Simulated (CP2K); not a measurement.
# C5H6 (cyclopentadiene) at GFN1-xTB

Aim: the energy difference between two shapes of C5H6 (cyclopentadiene) at GFN1-xTB, from 2 runs. Input form: an ASE script.

The results are computed with CP2K 2026.2.

**Experimental background.**

From NIST CCCBDB, for the gas: dipole moment 0.42 D.

How close the calculation comes is told at the end.

### 1 The structure to begin with

The species is C5H6 (11 atoms), typed as a singlet with charge 0. As SMILES, `C1=CCC=C1`. The coordinates come from a PBE0-D4/def2-TZVP relaxation.

Bond lengths: C1–C2 1.342 Å, C2–C3 1.493 Å, C3–C4 1.493 Å, C1–C5 1.460 Å, C4–C5 1.342 Å, C1–H6 1.082 Å, C2–H7 1.081 Å, C3–H8 1.098 Å, C3–H9 1.098 Å, C4–H10 1.081 Å, C5–H11 1.082 Å. Some angles: C1–C2–C3 109.1°, C2–C1–C5 109.2°, C2–C3–C4 103.4°, C3–C4–C5 109.1°, C1–C5–C4 109.2°, C1–C2–H7 126.8°, C3–C2–H7 124.1°, C2–C1–H6 126.1°, C5–C1–H6 124.7°, C2–C3–H8 112.0°.

### 2 Energy and gradient at GFN1-xTB

Input file cp2k_ase.py:

```python
import numpy as np
from ase import Atoms
from ase.calculators.cp2k import CP2K

atoms = Atoms(['C', 'C', 'C', 'C', 'C', 'H', 'H', 'H', 'H', 'H', 'H'],
              positions=[(-1.190900, 0.435600, -0.253200),
                         (-0.728000, 0.015400, 0.934400),
                         (0.696000, -0.404800, 0.781800),
                         (0.975900, -0.162000, -0.664000),
                         (-0.129400, 0.325400, -1.248800),
                         (-2.189500, 0.800700, -0.455900),
                         (-1.275300, -0.023600, 1.866100),
                         (0.845500, -1.456900, 1.058000),
                         (1.366100, 0.173100, 1.432000),
                         (1.927600, -0.357200, -1.138600),
                         (-0.232600, 0.597500, -2.291400)])
atoms.set_cell([16.1, 14.3, 16.2])
atoms.center()
inp = """
&FORCE_EVAL
   METHOD Quickstep
   &DFT
      CHARGE 0
      MULTIPLICITY 1
      # Quickstep
      &QS
         METHOD XTB
         EPS_DEFAULT 1.0E-10
         &XTB
            GFN_TYPE 1
            CHECK_ATOMIC_CHARGES F
         &END XTB
      &END QS
      &POISSON
         PERIODIC NONE
         POISSON_SOLVER ANALYTIC
      &END POISSON
      &SCF
         SCF_GUESS ATOMIC
         EPS_SCF 1.0E-06
         MAX_SCF 100
         ADDED_MOS 8
         &DIAGONALIZATION
            ALGORITHM STANDARD
         &END DIAGONALIZATION
         &MIXING
            METHOD BROYDEN_MIXING
            ALPHA 0.2
            NBUFFER 8
         &END MIXING
         &SMEAR ON
            METHOD FERMI_DIRAC
            ELECTRONIC_TEMPERATURE [K] 300
         &END SMEAR
      &END SCF
      &PRINT
         &MOMENTS
            PERIODIC F
            REFERENCE COM
            MAX_MOMENT 1
         &END MOMENTS
         &MO ON
            ENERGIES T
            OCCUPATION_NUMBERS T
            NDIGITS 6
            &EACH
               QS_SCF 0
            &END EACH
            ADD_LAST NUMERIC
         &END MO
         &HIRSHFELD OFF
         &END HIRSHFELD
      &END PRINT
   &END DFT
   &SUBSYS
   &END SUBSYS
&END FORCE_EVAL
"""
calculator = CP2K(command="cp2k.psmp -s", label="run", inp=inp, basis_set=None, basis_set_file=None, potential_file=None, pseudo_potential=None, xc=None, cutoff=None, max_scf=None, charge=None, uks=False,
            force_eval_method=None, print_level="LOW", poisson_solver=None, stress_tensor=False)
atoms.calc = calculator
e = atoms.get_potential_energy()
f = atoms.get_forces()
print(f"energy = {e:.6f} eV")
print("forces (eV/angstrom):")
for s, v in zip(atoms.get_chemical_symbols(), f):
    print(f"{s:2s} {v[0]:10.5f} {v[1]:10.5f} {v[2]:10.5f}")
```

Launch:

```bash
$ OMP_NUM_THREADS=1 python cp2k_ase.py
```

Log:

```text
energy = -374.376544 eV
forces (eV/angstrom):
C     0.01182    0.02784   -0.13212
C    -0.19210    0.08224   -0.10504
C     0.38837   -0.21788    0.43841
C    -0.08443    0.07223   -0.20568
C    -0.12989    0.03965   -0.00303
H     0.07309   -0.00775   -0.06323
H     0.10995   -0.03313   -0.01015
H    -0.03592    0.05332   -0.04428
H    -0.05385   -0.00368   -0.05722
H    -0.01927   -0.01908    0.11173
H    -0.06776    0.00627    0.07059
```

run.out:

```text
CP2K| version string:                                       CP2K version 2026.2
 CP2K| Input file name                                                   run.inp

 GLOBAL| Basis set file name                                           BASIS_SET
 GLOBAL| Potential file name                                           POTENTIAL
 GLOBAL| Coordinate file name                                      __STD_INPUT__
 GLOBAL| Method name                                                        CP2K
 GLOBAL| Project name                                                        run
 GLOBAL| Run type                                                   ENERGY_FORCE
 GLOBAL| FFT library                                                       FFTW3
 GLOBAL| Diagonalization library                                       ScaLAPACK
 GLOBAL| Global print level                                                  LOW
 GLOBAL| Total number of message passing processes                             1
 GLOBAL| Number of threads for this process                                    1
 GLOBAL| CPU model name                                                  UNKNOWN

 GENERATE|  Preliminary Number of Bonds generated:                             0
 GENERATE|  Achieved consistency in connectivity generation.

[... 3 lines left out ...]
 *** WARNING in qs_kind_types.F:2330 :: Information provided in the input ***
[... 69 lines left out ...]
  *** SCF run converged in    17 steps ***
[... 2 lines left out ...]
  Repulsive potential energy:                                   0.24130832751042
[... 1 line left out ...]
  DFTB3 3rd order energy:                                      -0.00001495908284
[... 2 lines left out ...]
  Electronic entropic energy:                                  -0.00000000000000
[... 2 lines left out ...]
  Total energy:                                               -13.75808543803359
[... 2 lines left out ...]
 TB_DIPOLE| Dipole type                                             non-periodic
[... 1 line left out ...]
 TB_DIPOLE| Moment [a.u.]           0.15065432      -0.08728955       0.17030582
[... 1 line left out ...]
 TB_DIPOLE| Derivative [a.u.]       0.00000000       0.00000000       0.00000000
[... 39 lines left out ...]
 -------------------------------------------------------------------------------
```

Wall time 1.4 s (1 thread of Arm Neoverse N1, shared host); peak memory 0.15 GiB.

### 3 The distorted shape, same level

Input file run.py:

```python
import numpy as np
from ase import Atoms
from ase.calculators.cp2k import CP2K

atoms = Atoms(['C', 'C', 'C', 'C', 'C', 'H', 'H', 'H', 'H', 'H', 'H'],
              positions=[(-1.244244, 0.462194, -0.231316),
                         (-0.690651, 0.028298, 0.930984),
                         (0.719340, -0.311551, 0.717246),
                         (1.055636, -0.065824, -0.650709),
                         (-0.125278, 0.397546, -1.211095),
                         (-2.165347, 0.864914, -0.410320),
                         (-1.242532, -0.000228, 1.927696),
                         (0.892884, -1.384480, 1.042636),
                         (1.324125, 0.162172, 1.376882),
                         (1.972582, -0.371762, -1.130839),
                         (-0.084642, 0.600318, -2.296837)])
atoms.set_cell([16.1, 14.2, 16.2])
atoms.center()
inp = """
&FORCE_EVAL
    METHOD QUICKSTEP
    &DFT
        CHARGE 0
        MULTIPLICITY 1
        &QS
            METHOD XTB
            EPS_DEFAULT 1.0E-10
            &XTB
                GFN_TYPE 1
                CHECK_ATOMIC_CHARGES F
            &END XTB
        &END QS
        ! cluster boundary conditions
        &POISSON
            PERIODIC NONE
            POISSON_SOLVER ANALYTIC
        &END POISSON
        ! SCF settings
        &SCF
            SCF_GUESS ATOMIC
            EPS_SCF 1.0E-06
            MAX_SCF 100
            ADDED_MOS 8
            &DIAGONALIZATION
                ALGORITHM STANDARD
            &END DIAGONALIZATION
            &MIXING
                METHOD BROYDEN_MIXING
                ALPHA 0.2
                NBUFFER 8
            &END MIXING
            &SMEAR ON
                METHOD FERMI_DIRAC
                ELECTRONIC_TEMPERATURE [K] 300
            &END SMEAR
        &END SCF
        &PRINT
            &MOMENTS
                PERIODIC F
                REFERENCE COM
                MAX_MOMENT 1
            &END MOMENTS
            &MO ON
                ENERGIES T
                OCCUPATION_NUMBERS T
                NDIGITS 6
                &EACH
                    QS_SCF 0
                &END EACH
                ADD_LAST NUMERIC
            &END MO
            &HIRSHFELD OFF
            &END HIRSHFELD
        &END PRINT
    &END DFT
    ! atoms, cell and kinds
    &SUBSYS
    &END SUBSYS
&END FORCE_EVAL
"""
calculator = CP2K(command="cp2k.psmp -s", label="qs", inp=inp, basis_set=None, basis_set_file=None, potential_file=None, pseudo_potential=None, xc=None, cutoff=None, max_scf=None, charge=None, uks=False,
            force_eval_method=None, print_level="LOW", poisson_solver=None, stress_tensor=False)
atoms.calc = calculator
e = atoms.get_potential_energy()
f = atoms.get_forces()
print(f"energy = {e:.6f} eV")
print("forces (eV/angstrom):")
for s, v in zip(atoms.get_chemical_symbols(), f):
    print(f"{s:2s} {v[0]:10.5f} {v[1]:10.5f} {v[2]:10.5f}")
```

Launch:

```bash
$ OMP_NUM_THREADS=1 python run.py
```

Log:

```text
energy = -373.662886 eV
forces (eV/angstrom):
C     4.24422   -0.94950    0.01131
C    -2.23490    0.70177    0.63268
C    -0.61652   -3.58924    1.45638
C    -2.64336    0.67605   -1.87894
C     1.40060   -0.45838   -0.78789
H    -2.11577    0.71115   -0.46167
H     1.01676   -0.09934   -1.36193
H    -0.20537    0.57498   -0.53612
H     2.03333    1.95859    2.25275
H    -0.07325    0.29774    0.00749
H    -0.80575    0.17619    0.66593
```

qs.out:

```text
CP2K| version string:                                       CP2K version 2026.2
 CP2K| Input file name                                                    qs.inp

 GLOBAL| Basis set file name                                           BASIS_SET
 GLOBAL| Potential file name                                           POTENTIAL
 GLOBAL| Coordinate file name                                      __STD_INPUT__
 GLOBAL| Method name                                                        CP2K
 GLOBAL| Project name                                                         qs
 GLOBAL| Run type                                                   ENERGY_FORCE
 GLOBAL| FFT library                                                       FFTW3
 GLOBAL| Diagonalization library                                       ScaLAPACK
 GLOBAL| Global print level                                                  LOW
 GLOBAL| Total number of message passing processes                             1
 GLOBAL| Number of threads for this process                                    1
 GLOBAL| CPU model name                                                  UNKNOWN

 GENERATE|  Preliminary Number of Bonds generated:                             0
 GENERATE|  Achieved consistency in connectivity generation.

[... 3 lines left out ...]
 *** WARNING in qs_kind_types.F:2330 :: Information provided in the input ***
[... 79 lines left out ...]
  *** SCF run converged in    27 steps ***
[... 2 lines left out ...]
  Repulsive potential energy:                                   0.24578917263145
[... 1 line left out ...]
  DFTB3 3rd order energy:                                      -0.00002009206601
[... 2 lines left out ...]
  Electronic entropic energy:                                  -0.00000000000000
[... 2 lines left out ...]
  Total energy:                                               -13.73185899509236
[... 2 lines left out ...]
 TB_DIPOLE| Dipole type                                             non-periodic
[... 1 line left out ...]
 TB_DIPOLE| Moment [a.u.]           0.17268700      -0.10991298       0.23514158
[... 1 line left out ...]
 TB_DIPOLE| Derivative [a.u.]       0.00000000       0.00000000       0.00000000
[... 39 lines left out ...]
 -------------------------------------------------------------------------------
```

It took 1.4 s on 1 thread of Arm Neoverse N1, shared host; peak memory 0.15 GiB.

### 4 Results

At GFN1-xTB:

| quantity | value |
| --- | --- |
| first shape: total energy | -13.75809 Eh |
| first shape: dipole moment (from atomic charges alone) | 0.62 D |
| first shape: HOMO energy | -11.10 eV |
| first shape: LUMO energy | -7.34 eV |
| first shape: HOMO–LUMO gap | 3.77 eV |
| first shape: dispersion energy | -9.48 kJ/mol |
| distorted shape: total energy | -13.73186 Eh |
| distorted shape: dipole moment (from atomic charges alone) | 0.79 D |
| distorted shape: HOMO energy | -11.00 eV |
| distorted shape: LUMO energy | -7.37 eV |
| distorted shape: HOMO–LUMO gap | 3.63 eV |
| distorted shape: dispersion energy | -9.47 kJ/mol |
| energy change with the atoms displaced | 0.714 eV |

With the atoms displaced the energy rises by 0.71 eV (16.5 kcal/mol). The first shape isn't relaxed at this level, so the change isn't measured from a minimum. Experiment gives 0.42 D for the dipole moment (NIST CCCBDB), so the computed value is 0.20 D (47 %) too high.
